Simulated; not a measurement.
# C₂H₃F₃O: up Jacob's ladder to CCSD(T)

How much do the methods differ for C₂H₃F₃O? The plan is to run it at one geometry with functionals of several rungs and with coupled cluster. The yardstick is the atomisation energy at the CCSD(T) limit.

The runs use an electronic-structure code, Gaussian basis; functionals in def2-TZVPP, the program's frozen cores in correlated methods.

Levels to be run: LDA (SPW92), PBE-D4, revPBE-D4, BLYP-D4, r2SCAN-D4, B97M-V, PBE0-D4, B3LYP-D4, r2SCANh-D4, r2SCAN0-D4, HSE06-D4, BHLYP-D4, CAM-B3LYP-D4, LC-ωPBE, ωB97X-V, ωB97M-V, B2PLYP, PBE-QIDH; CCSD(T)/def2-SVP; CCSD(T)/def2-TZVPP; MP2/def2-QZVPP; extrapolation to the limit; RPA on PBE.

## (1) Structure used throughout

The geometry comes from an earlier relaxation with PBE0-D4 in a triple-zeta def2 set; it is a stationary point, not always the lowest conformer.

SMILES `OCC(F)(F)F`, 9 atoms, charge 0, spin multiplicity 1.

Atoms are counted from 1 here; the program's logs count them from 0.

Bond lengths: O1–C2 1.394 Å, O1–H7 0.962 Å, C2–C3 1.515 Å, C2–H8 1.091 Å, C2–H9 1.097 Å, C3–F4 1.332 Å, C3–F5 1.345 Å, C3–F6 1.338 Å. Angles: C2–O1–H7 108.8°, O1–C2–C3 112.2°, O1–C2–H8 107.8°, O1–C2–H9 113.2°, C3–C2–H8 107.8°, C3–C2–H9 107.1°, H8–C2–H9 108.5°, C2–C3–F4 112.6°, C2–C3–F5 110.7°, C2–C3–F6 110.5°, F4–C3–F5 107.3°, F4–C3–F6 107.9°, F5–C3–F6 107.6°.

## (2) LDA

This LDA is Slater exchange with PW92 correlation.

Contents of in.yaml:

```yaml
crystal:
  periodic: [false, false, false]
  atoms:
    - {symbol: O, position_ang: [0.267255, -1.505986, -0.521930]}
    - {symbol: C, position_ang: [0.133572, -0.525941, 0.461052]}
    - {symbol: C, position_ang: [-0.345809, 0.793862, -0.107351]}
    - {symbol: F, position_ang: [-1.549425, 0.702624, -0.670528]}
    - {symbol: F, position_ang: [0.503048, 1.241077, -1.049589]}
    - {symbol: F, position_ang: [-0.409727, 1.722414, 0.853453]}
    - {symbol: H, position_ang: [0.947456, -1.231219, -1.143696]}
    - {symbol: H, position_ang: [-0.613281, -0.871763, 1.177073]}
    - {symbol: H, position_ang: [1.066901, -0.325078, 1.001515]}
basis:
  gaussian: {orbitals: def2-TZVPP}
hamiltonian: {xc: lda}
output: {orbitals: {seedname: orbitals}}
```

The run is started by

```
> dft run in.yaml --threads 4 --pin off --events-out ev --progress --plain --max-ram 10444MiB
```

The runs that follow: PBE-D4 (GGA); revPBE-D4 (GGA); BLYP-D4 (GGA); r2SCAN-D4 (meta-GGA); B97M-V (meta-GGA); B3LYP-D4 (hybrid); r2SCANh-D4 (hybrid); r2SCAN0-D4 (hybrid); HSE06-D4 (hybrid); BHLYP-D4 (hybrid); CAM-B3LYP-D4 (range-separated); LC-ωPBE (range-separated); ωB97X-V (range-separated); ωB97M-V (range-separated); B2PLYP (double hybrid); PBE-QIDH (double hybrid); CCSD(T) in def2-SVP; CCSD(T) in def2-TZVPP; MP2 in def2-QZVPP; RPA on PBE orbitals.

**Question.** What will the summary of the whole plan be? Wanted: atomisation energy, CCSD(T)/CBS; farthest beyond LDA; mean size of error, GGA; mean size of error, meta-GGA; mean size of error, hybrid; mean size of error, range-separated; mean size of error, double hybrid; gap, smallest and largest; T1 diagnostic.

As calculated:

| quantity | value |
| --- | --- |
| atomisation energy, CCSD(T)/CBS | 855.2 kcal/mol |
| functionals within 4.3 kcal/mol (0.5 %) | revPBE-D4, BLYP-D4, B97M-V, PBE0-D4, HSE06-D4, ωB97X-V, ωB97M-V |
| farthest beyond LDA | BHLYP-D4 (-48.1 kcal/mol) |
| mean size of error, GGA | 11.8 kcal/mol |
| mean size of error, meta-GGA | 3.3 kcal/mol |
| mean size of error, hybrid | 14.6 kcal/mol |
| mean size of error, range-separated | 4.0 kcal/mol |
| mean size of error, double hybrid | 9.0 kcal/mol |
| gap, smallest and largest | 6.90 eV (BLYP-D4), 14.74 eV (LC-ωPBE) |
| T1 diagnostic | 0.0113 |
| triples share of the correlation energy | 3.2 % |

In words: LDA overbinds by 172.8 kcal/mol (20 %). PBE-D4 is off by +33.4 kcal/mol. Double hybrids carry the basis error of their MP2 part in triple zeta, and no dispersion term here, so their miss is partly the set-up's. The rungs meta-GGA, range-separated miss on average by less than the doubt on the reference (4.3 kcal/mol), so they tie. Misses under about 4.3 kcal/mol are within the doubt on the reference itself, which lacks core-valence correlation, relativity and higher excitations. Hartree-Fock recovers 69 % of the binding; the rest is correlation. CCSD(T) in def2-SVP is off by -43.2 kcal/mol, more than most functionals: a good method in a small basis is no reference. Orbital gaps span 6.9 to 14.7 eV; exact exchange widens them. Against the measured enthalpy of formation, CCSD(T)/CBS is off by -0.2 kcal/mol and PBE-D4 by -33.6 kcal/mol. Left out at every level are anharmonicity, which would lower the calculated values a little, and the spin-orbit lowering of the O, C, F atoms, which would raise them a little; core-valence correlation, missing in the reference, would lower it.

**Sources of the measured values.**

From CRC Handbook of Chemistry and Physics, for the gas of C2H3F3O at 298.15 K: enthalpy of formation -888.4 kJ/mol.

Cost: 23 of the runs behind this (inputs of 9 atoms) took 0.6 to 45 s of wall time each (median 1.2 s), on 4 threads of AMD EPYC 9R45. Of these: BLYP-D4/def2-TZVPP single point, 0.6 s; PBE-D4/def2-TZVPP single point, 0.75 s; r2SCAN0-D4/def2-TZVPP single point, 1.2 s; r2SCANh-D4/def2-TZVPP single point, 1.2 s; wB97M-V/def2-TZVPP single point, 2.7 s; CCSD(T)/def2-TZVPP single point, 45 s. This isn't a like-for-like benchmark. The hosts were shared, and the program was a development build.
